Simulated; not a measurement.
According to PBE in a plane-wave PAW code, HfO2 in the monoclinic phase (P2_1/c; Hf on 4e, O on 4e, O on 4e) relaxes to a = 5.162 Å, b = 5.212 Å, c = 5.353 Å, β = 99.7°. Against the elements it lies at -3.44 eV/atom, with no fitted shifts.

The Kohn–Sham gap is 4.04 eV (indirect). Gap from PBE with spin–orbit coupling: 4.04 eV. Electrons at the band edge weigh 1.1, 1.1, 4.5 mₑ (principal values).

Measured, for comparison: gap (eV) 5.70 [temperature not stated; as given in Kamal Choudhary, Qin Zhang, Andrew C.E. Reid et al., Scientific Data (2018), arXiv:1804.01032] against 4.04 (4.04 with spin–orbit coupling). The calculation is for a static lattice.

The cell was relaxed with PBE under the symmetry of its start. No spin polarisation was allowed. The references are the lowest solids computed at this level, not always the standard phases (solids in place of the gases). Spin–orbit coupling is left out wherever it is not named.

Potentials: the earlier of the program's two PAW sets.
